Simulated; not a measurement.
**SiNH₂+ (quintet): trial inputs and their diagnosis**

2 inputs are run for SiNH₂+ (quintet) as typed; the log has to tell whether the result can be used and what must change.

Method: the settings change from run to run; program: unnamed code, Gaussian basis.

20 further runs of the same task are left out: 2 for a known fault of the program, 6 that didn't finish, 12 set aside as unsound or not needed. Runs told in other sessions of the task aren't counted.

### Step 1. What is computed

The geometry is a PBE0/def2-TZVP stationary point (not a proven minimum) of the parent state, kept for this charge and spin.

4 atoms, charge 1, spin multiplicity 5.

Atoms are counted from 1 here; the program's logs count them from 0.

Bond lengths: Si1–N2 1.726 Å, N2–H3 1.004 Å, N2–H4 1.004 Å. Angles: Si1–N2–H3 121.8°, Si1–N2–H4 121.8°, H3–N2–H4 116.4°.

### Step 2. Attempt 1

The input, in.yaml:

```yaml
crystal:
  periodic: [false, false, false]
  atoms:
    - {symbol: Si, position_ang: [0.000000, 0.000000, 0.651167]}
    - {symbol: N, position_ang: [0.000000, 0.000000, -1.074836]}
    - {symbol: H, position_ang: [0.000000, -0.852806, -1.603987]}
    - {symbol: H, position_ang: [0.000000, 0.852806, -1.603987]}
basis:
  gaussian: {orbitals: cc-pVDZ}
total_charge: 1
magnetization: {spin_polarized: false, initial_magnetization: 4}
hamiltonian: {pseudopotentials: {relativity: none}}
correlation: {method: caspt2, electrons: valence}
scf: {lower_state_search: full}
```

On the command line:

```sh
$ dft run in.yaml --threads 1 --pin off --events-out ev --progress --plain --max-ram 2393MiB
```

Log:

```text
Error: YAML parse error: error: line 13 column 23: unknown variant `caspt2`, expected one of mp2, rpa, ccsd, ccsd_t, bccd, bccd_t, ccsdt, ccsdt_q, ccsdt_q_b, ccsdtq, fci, sc_nevpt2, fic_nevpt4_sd, fic_mrcisd_q, fic_mrcisd_q_relaxed
  --> <input>:13:23
   |
11 | magnetization: {spin_polarized: false, initial_magnetization: 4}
12 | hamiltonian: {pseudopotentials: {relativity: none}}
13 | correlation: {method: caspt2, electrons: valence}
   |                       ^ unknown variant `caspt2`, expected one of mp2, rpa, ccsd, ccsd_t, bccd, bccd_t, ccsdt, ccsdt_q, ccsdt_q_b, ccsdtq, fci, sc_nevpt2, fic_nevpt4_sd, fic_mrcisd_q, fic_mrcisd_q_relaxed
14 | scf: {lower_state_search: full}
   |
```

Run time: 0.03 s. Hardware: 1 thread of Arm Neoverse V2, shared host.

What is wrong: The run was refused. The method's name isn't one that the program knows. Fix: name one from the list in the message.

### Step 3. Attempt 2

The input, in.yaml:

```yaml
crystal:
  periodic: [false, false, false]
  atoms:
    - {symbol: Si, position_ang: [0.000000, 0.000000, 0.651167]}
    - {symbol: N, position_ang: [0.000000, 0.000000, -1.074836]}
    - {symbol: H, position_ang: [0.000000, -0.852806, -1.603987]}
    - {symbol: H, position_ang: [0.000000, 0.852806, -1.603987]}
basis:
  gaussian: {orbitals: cc-pVDZ}
total_charge: 1
magnetization: {spin_polarized: false, initial_magnetization: 4}
correlation: {method: fic_mrcisd_q, electrons: valence, active_space: {window: {electrons: 2, orbitals: 1}}}
accuracy: high
```

The command is unchanged.

Log:

```text
Functional definition: HF
  name "HF"
  cite "Fock, Z. Phys. 61, 126 (1930) doi:10.1007/BF01340294"
  parent pbe
  exchange = exact_x
  correlation = 0
899 factors; integrals over basis functions are off by at most 3.2e-9 eV
mean field evaluation 1: about -9361.5799 eV, gradient 2.3e1 eV
mean field evaluation 2: about -9361.5965 eV, gradient 2.3e1 eV
mean field evaluation 4: about -9363.4888 eV, gradient 2.5e0 eV
mean field evaluation 8: about -9363.5220 eV, gradient 4.1e-4 eV
mean field evaluation 16: about -9363.5220 eV, gradient 5.2e-8 eV
mean field -9363.52200874 eV, -344.1030869981 hartree, gradient 5.2e-8 eV, S^2 6.000000; 0 other end points of the search recorded, 0 dependent functions left out
reference -9363.52200874 eV, -344.1030869981 hartree; 13, 9 occupied and 29, 33 virtual orbitals, 899 factors
Error: 2 electrons in 1 orbitals form no window around the highest filled level of the reference
```

Run time: 0.42 s. Hardware: 1 thread of Arm Neoverse V2, shared host.

Diagnosis: The run stopped with an error. The active window can't be built from these electrons and orbitals. Fix: choose counts that fit the spin, the electrons and the basis.

### Step 4. How the runs ended

| attempt | level | ended | cause | time |
| --- | --- | --- | --- | --- |
| 1 | 'caspt2'/cc-pVDZ | refused | the method's name isn't one that the program knows | 0.03 s |
| 2 | MRCISD+Q(2,1)/cc-pVDZ | stopped by an error | the active window can't be built from these electrons and orbitals | 0.42 s |

1 refused, 1 stopped by an error.
